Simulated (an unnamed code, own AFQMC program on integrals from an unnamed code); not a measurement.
# SiN (quartet): quantum Monte Carlo beside coupled cluster at distance Si1–N2 = 6.518 Å, 6-31G, part 2 of 3

unnamed code, Gaussian basis, and an in-house AFQMC program on its integrals; all values are calculated; 6-31G, frozen cores.

## (11) CCSDTQ on UHF

File in.yaml:

```yaml
crystal:
  periodic: [false, false, false]
  atoms:
    - {symbol: Si, position_ang: [0.000000, 0.000000, 0.000000]}
    - {symbol: N, position_ang: [0.000000, 0.000000, 6.518000]}
basis:
  gaussian: {orbitals: 6-31G}
magnetization: {spin_polarized: true, initial_magnetization: 3}
correlation: {method: ccsdtq, electrons: outside_noble_gas}
```

On the command line:

```
$ dft run in.yaml --threads 1 --pin off --events-out ev --progress --plain --max-ram 24576MiB --backend cuda --devices 0, --max-vram 18GiB
```

What it wrote (excerpt; [...] marks lines left out):

```text
Functional definition: HF
  name "HF"
  cite "Fock, Z. Phys. 61, 126 (1930) doi:10.1007/BF01340294"
  parent pbe
[...]
420 factors; integrals over basis functions are off by at most 2.9e-8 eV
[...]
mean field -9338.77099403 eV, -343.1935039844 hartree, gradient 1.3e-6 eV, S^2 4.754595; 41 other end points of the search recorded, 0 dependent functions left out
determinant -9338.77099403 eV, -343.1935039844 hartree, with singles and doubles -9340.79691991 eV, -343.2679553870 hartree
[...]
reference -9338.77099403 eV, -343.1935039844 hartree; 6, 3 occupied and 10, 13 virtual orbitals, 420 factors
second order -1.15614114 eV of doubles, -0.00000000 eV of singles
cycle   1  -1.46291920 eV  change   -3.1e-1 eV  update   5.5e-2
[...]
cycle  16  -2.11229524 eV  change    8.9e-7 eV  update   4.6e-7
WARN: these amplitudes may be one of several solutions (largest doubles amplitude 0.96, level shift 0.00 eV)
Total energy: -9340.88328928 eV, -343.2711294028 hartree
```

It took 29 s on 1 × NVIDIA H100 80GB HBM3 with 1 thread of AMD EPYC 7R13 (Zen 3), shared host; peak host memory 1.5 GiB.

From the report: ⟨S²⟩ of the determinant 4.755 (pure quartet: 3.75); correlation -2.1123 eV; T1 0.003; largest double amplitude 0.96. The determinant is far from a pure spin state, so its energy mixes those of several spin states (harmless only where they are near-degenerate, as at dissociation). The report flags that the cluster equations may have other roots.

## (12) wB97M-V (unrestricted)

Edit in.yaml of step 11 so:

```diff
@@ -8,2 +8,3 @@
 magnetization: {spin_polarized: true, initial_magnetization: 3}
-correlation: {method: ccsdtq, electrons: outside_noble_gas}
+hamiltonian: {xc: {name: wB97M-V}}
+output: {orbitals: {seedname: orbitals}}
```

On the command line:

```
$ dft run in.yaml --threads 1 --pin off --events-out ev --progress --plain --max-ram 8192MiB --backend cpu
```

What it wrote (excerpt; [...] marks lines left out):

```text
Functional definition: wB97M-V
  name "wB97M-V"
  cite "Mardirossian & Head-Gordon, J. Chem. Phys. 144, 214110 (2016) doi:10.1063/1.4952647"
  cite "Becke, J. Chem. Phys. 107, 8554 (1997) doi:10.1063/1.475007"
  cite "Vydrov & Van Voorhis, J. Chem. Phys. 133, 244103 (2010) doi:10.1063/1.3521275"
  # Of w^i u^j: cxij and so on, Table III.
[...]
  gx(w, u) = 1 - cx + cx01*u + cx10*w
[...]
272 factors; integrals over basis functions are off by at most 1.5e-4 eV
103 factors; integrals over basis functions are off by at most 3.7e-6 eV
[...]
mean field -9357.66878710 eV, -343.8879850702 hartree, gradient 6.0e-6 eV, S^2 4.751939; 13 other end points of the search recorded, 0 dependent functions left out
reference -9357.66882101 eV, -343.8879863162 hartree; 12, 9 occupied and 10, 13 virtual orbitals, 272 factors
Total energy: -9357.66882101 eV, -343.8879863162 hartree
```

It took 31 s on 1 thread of AMD EPYC 7R13 (Zen 3), shared host; peak memory 1.5 GiB.

From the report: ⟨S²⟩ of the determinant 4.752 (pure quartet: 3.75). The determinant is far from a pure spin state, so its energy mixes those of several spin states (harmless only where they are near-degenerate, as at dissociation).

## (13) B2PLYP (unrestricted)

Edit in.yaml of step 12 so:

```diff
@@ -8,3 +8,3 @@
 magnetization: {spin_polarized: true, initial_magnetization: 3}
-hamiltonian: {xc: {name: wB97M-V}}
-output: {orbitals: {seedname: orbitals}}
+hamiltonian: {xc: {name: B2PLYP}}
+correlation: {electrons: outside_noble_gas}
```

Launched as before.

What it wrote (excerpt; [...] marks lines left out):

```text
Functional definition: B2PLYP
  name "B2PLYP"
  cite "Grimme, J. Chem. Phys. 124, 034108 (2006) doi:10.1063/1.2148954"
  cite "Becke, Phys. Rev. A 38, 3098 (1988) doi:10.1103/PhysRevA.38.3098"
  cite "Lee, Yang & Parr, Phys. Rev. B 37, 785 (1988) doi:10.1103/PhysRevB.37.785"
[...]
272 factors; integrals over basis functions are off by at most 1.5e-4 eV
[...]
mean field -9353.07029932 eV, -343.7189937612 hartree, gradient 1.2e-10 eV, S^2 4.752905; 9 other end points of the search recorded, 0 dependent functions left out
6 core orbitals not correlated: weight in the atoms' cores, before any rotation towards them, 1.000 or more for the frozen orbitals, at most 0.000 for the correlated occupied ones
reference -9353.07044366 eV, -343.7189990658 hartree; 6, 3 occupied and 10, 13 virtual orbitals, 272 factors
second order -1.42972796 eV of doubles, -0.00000000 eV of singles
Total energy: -9353.45647021 eV, -343.7331852798 hartree
```

Wall time 8.5 s (1 thread of AMD EPYC 7R13 (Zen 3), shared host); peak memory 1.5 GiB.

From the report: ⟨S²⟩ of the determinant 4.753 (pure quartet: 3.75). The determinant is far from a pure spin state, so its energy mixes those of several spin states (harmless only where they are near-degenerate, as at dissociation).

## (14) Phaseless AFQMC, CISD trial on UHF

It reads the integrals that the CCSD(T) run on this determinant wrote.

On the command line:

```
$ afqmc ham --method phaseless --trial cisd --walkers 4000 --populations 20 --least-time 60 --time-step 0.005 --steps-per-block 50 --equilibration-blocks 40 --max-blocks 4000 --target-error 0.00036 --factor-cut 1e-05 --start spin_pure --seed 4144 --release-times 0.24,0.51,0.99,1.62,2.4 --release-step 0.03 --release-every 3 --taylor-order 6
```

What it wrote:

```text
orbitals 16  electrons 6 3  factors 62 of 272
reference energy -343.19350376 Eh
CCSD correlation -0.07392172 Eh in 12 cycles, weight of the determinant in the CISD state 0.5783
energy of the start -343.267392 Eh
 block  time / (1/Eh)  mean weight  energy / Eh
     1     0.250  1.0000  -343.266896
     2     0.500  1.0000  -343.266859
     3     0.750  1.0000  -343.266894
     4     1.000  0.9999  -343.266996
     5     1.250  1.0000  -343.267117
     6     1.500  0.9999  -343.267320
     7     1.750  0.9999  -343.267304
     8     2.000  1.0000  -343.267218
     9     2.250  0.9999  -343.267284
    10     2.500  1.0001  -343.267277
    11     2.750  0.9999  -343.267418
    13     3.250  1.0001  -343.267446
    15     3.750  0.9999  -343.267519
    17     4.250  1.0000  -343.267634
    19     4.750  0.9999  -343.267561
    21     5.250  1.0001  -343.267702
    23     5.750  1.0000  -343.268200
    25     6.250  0.9999  -343.267897
    27     6.750  1.0001  -343.267786
    29     7.250  1.0000  -343.268214
    31     7.750  0.9999  -343.268139
    33     8.250  1.0000  -343.267824
    35     8.750  1.0001  -343.267889
    37     9.250  1.0001  -343.268742
    39     9.750  1.0001  -343.268489
    41    10.250  1.0001  -343.268218
    43    10.750  1.0000  -343.268544
    45    11.250  0.9998  -343.267745
    47    11.750  0.9998  -343.267975
    49    12.250  1.0000  -343.268163
    51    12.750  1.0002  -343.268274
    53    13.250  1.0003  -343.267638
    55    13.750  1.0003  -343.268343
    57    14.250  1.0000  -343.268668
    59    14.750  0.9997  -343.268439
    61    15.250  1.0001  -343.268637
    63    15.750  1.0001  -343.268646
    65    16.250  1.0001  -343.268612
    67    16.750  1.0000  -343.268279
    69    17.250  0.9999  -343.268619
    71    17.750  1.0000  -343.268022
    73    18.250  0.9999  -343.268629
    75    18.750  1.0001  -343.268613
    77    19.250  1.0000  -343.269213
    79    19.750  1.0000  -343.268806
    81    20.250  0.9999  -343.268193
    83    20.750  1.0000  -343.269347
    85    21.250  0.9996  -343.268939
    87    21.750  1.0000  -343.269680
    89    22.250  1.0002  -343.269081
error from the spread of 20 populations
released: time / (1/Eh)  energy / Eh  error  mean overlap
  0.24  -343.268688  0.000172  0.9984
  0.51  -343.268819  0.000140  1.0003
  0.99  -343.268787  0.000127  1.0007
  1.62  -343.268890  0.000131  1.0015
  2.40  -343.268979  0.000158  1.0033
energy -343.268588 +/- 0.000155 Eh
```

Energy -9340.8141 ± 0.0042 eV. Caveats: constraint bias not in the error; other roots.

## (15) Phaseless AFQMC, single-determinant trial on UHF

It reads the integrals that the CCSD(T) run on this determinant wrote.

On the command line:

```
$ afqmc ham --method phaseless --trial hf --walkers 4000 --populations 20 --least-time 40 --time-step 0.005 --steps-per-block 20 --equilibration-blocks 160 --max-blocks 4000 --target-error 0.0018000000000000002 --factor-cut 1e-05 --start spin_pure --seed 9645 --taylor-order 6
```

What it wrote:

```text
orbitals 16  electrons 6 3  factors 62 of 272
reference energy -343.19350376 Eh
CCSD correlation -0.07392172 Eh in 12 cycles, weight of the determinant in the CISD state 0.5783
energy of the start -343.193608 Eh
 block  time / (1/Eh)  mean weight  energy / Eh
     1     0.100  1.0001  -343.203478
     2     0.200  1.0003  -343.211382
     3     0.300  1.0003  -343.217759
     4     0.400  1.0001  -343.222737
     5     0.500  1.0002  -343.226727
     6     0.600  1.0003  -343.230518
     7     0.700  1.0002  -343.233409
     8     0.800  1.0003  -343.236796
     9     0.900  1.0001  -343.239405
    10     1.000  1.0001  -343.241146
    13     1.300  1.0000  -343.244063
    19     1.900  0.9998  -343.246560
    25     2.500  1.0000  -343.248006
    31     3.100  1.0001  -343.249950
    37     3.700  0.9998  -343.252498
    43     4.300  1.0000  -343.251883
    49     4.900  1.0000  -343.253475
    55     5.500  0.9999  -343.252767
    61     6.100  0.9998  -343.254230
    67     6.700  0.9999  -343.256026
    73     7.300  0.9998  -343.255682
    79     7.900  1.0000  -343.254709
    85     8.500  1.0000  -343.253899
    91     9.100  0.9999  -343.254479
    97     9.700  1.0002  -343.253500
   103    10.300  1.0000  -343.256125
   109    10.900  0.9999  -343.254477
   115    11.500  1.0002  -343.255467
   121    12.100  0.9999  -343.255235
   127    12.700  0.9999  -343.255955
   133    13.300  0.9999  -343.258749
   139    13.900  0.9999  -343.255407
   145    14.500  1.0001  -343.256152
   151    15.100  1.0001  -343.254788
   157    15.700  0.9998  -343.257163
   163    16.300  0.9999  -343.255268
   169    16.900  1.0000  -343.258575
   175    17.500  1.0000  -343.254529
   181    18.100  0.9999  -343.255116
   187    18.700  0.9998  -343.253949
   193    19.300  1.0002  -343.256621
   199    19.900  0.9997  -343.255625
   205    20.500  1.0000  -343.255306
   211    21.100  0.9998  -343.253701
   217    21.700  0.9998  -343.255765
   223    22.300  0.9997  -343.256698
   229    22.900  1.0001  -343.256664
   235    23.500  1.0000  -343.254842
error from the spread of 20 populations
energy -343.255808 +/- 0.000411 Eh
```

Energy -9340.4664 ± 0.0112 eV. Caveats: constraint bias not in the error; other roots.

## (16) Phaseless AFQMC, CISD trial on UHF (settings varied)

It reads the integrals that the CCSD(T) run on this determinant wrote.

On the command line:

```
$ afqmc ham --method phaseless --trial cisd --walkers 80 --populations 1 --least-time 40 --time-step 0.01 --steps-per-block 25 --equilibration-blocks 12 --max-blocks 160 --target-error 0.00144 --factor-cut 1e-05 --start spin_pure --seed 8764 --release-times 0.3,0.6,0.9,1.2 --release-step 0.1 --release-every 4 --taylor-order 6
```

What it wrote:

```text
orbitals 16  electrons 6 3  factors 62 of 272
reference energy -343.19350376 Eh
CCSD correlation -0.07392172 Eh in 12 cycles, weight of the determinant in the CISD state 0.5783
energy of the start -343.267392 Eh
 block  time / (1/Eh)  mean weight  energy / Eh
     1     0.250  1.0005  -343.266828
     2     0.500  0.9995  -343.266700
     3     0.750  1.0028  -343.267004
     4     1.000  1.0006  -343.267256
     5     1.250  0.9997  -343.267501
     6     1.500  1.0009  -343.267248
     7     1.750  1.0024  -343.267290
     8     2.000  0.9993  -343.267587
     9     2.250  1.0007  -343.266966
    10     2.500  1.0010  -343.266524
    13     3.250  1.0022  -343.266635
    17     4.250  1.0011  -343.268833
    21     5.250  1.0004  -343.266780
    25     6.250  0.9956  -343.267046
    29     7.250  0.9992  -343.266864
    33     8.250  0.9994  -343.268680
    37     9.250  0.9978  -343.269603
    41    10.250  1.0016  -343.270226
    45    11.250  0.9959  -343.271582
    49    12.250  0.9996  -343.267046
    53    13.250  0.9983  -343.267641
    57    14.250  1.0000  -343.262412
    61    15.250  1.0015  -343.265723
    65    16.250  0.9977  -343.271851
    69    17.250  1.0005  -343.265567
    73    18.250  0.9994  -343.260604
    77    19.250  0.9996  -343.268891
    81    20.250  0.9997  -343.267848
    85    21.250  0.9990  -343.266960
    89    22.250  0.9992  -343.272352
    93    23.250  1.0007  -343.265506
    97    24.250  0.9989  -343.267788
   101    25.250  1.0022  -343.267695
   105    26.250  0.9994  -343.272092
   109    27.250  0.9990  -343.272066
   113    28.250  0.9996  -343.269749
   117    29.250  1.0000  -343.266310
   121    30.250  0.9986  -343.269123
   125    31.250  1.0014  -343.268916
   129    32.250  0.9991  -343.273786
   133    33.250  0.9986  -343.261637
   137    34.250  0.9992  -343.266637
   141    35.250  1.0019  -343.267892
   145    36.250  0.9985  -343.270460
   149    37.250  0.9982  -343.261306
   153    38.250  1.0012  -343.267897
   157    39.250  0.9984  -343.273039
   161    40.250  1.0016  -343.271983
   165    41.250  1.0029  -343.273757
   169    42.250  1.0002  -343.269214
blocks merged  error / Eh  count
     1  0.000271  160
     2  0.000317  80
     4  0.000331  40
     8  0.000384  20
    16  0.000412  10
released: time / (1/Eh)  energy / Eh  error  mean overlap
  0.30  -343.268955  0.000691  0.9978
  0.60  -343.269485  0.000643  0.9981
  0.90  -343.270375  0.000739  0.9986
  1.20  -343.269835  0.000729  0.9977
energy -343.268408 +/- 0.000384 Eh
```

Energy -9340.8092 ± 0.0105 eV. Caveats: constraint bias not in the error; other roots.

## (17) Free-projection AFQMC, CISD trial on UHF (settings varied)

It reads the integrals that the CCSD(T) run on this determinant wrote.

On the command line:

```
$ afqmc ham --method free --trial cisd --walkers 20 --time-step 0.05 --max-blocks 30 --target-error 0.00144 --factor-cut 1e-05 --seed 5666 --times 0,2,5,8,12 --taylor-order 6
```

What it wrote:

```text
orbitals 16  electrons 6 3  factors 62 of 272
reference energy -343.19350376 Eh
CCSD correlation -0.07392172 Eh in 12 cycles, weight of the determinant in the CISD state 0.5783
repeat  energy at the last time / Eh  error
    10  -343.277170  0.008936
    20  -343.275408  0.005412
    30  -343.273888  0.003872
time / (1/Eh)  energy / Eh  error  mean overlap
  0.00  -343.267776  0.000660  1.7106
  2.00  -343.269589  0.001277  1.6921
  5.00  -343.268847  0.001616  1.8462
  8.00  -343.274938  0.002418  1.9736
 12.00  -343.273888  0.003872  1.8860
energy -343.273888 +/- 0.003872 Eh
```

Energy -9340.9583 ± 0.1054 eV. Caveats: remainder of the start not in the error; start is not spin pure; error above the target; other roots.

(Part 2 of 3 ends here.)
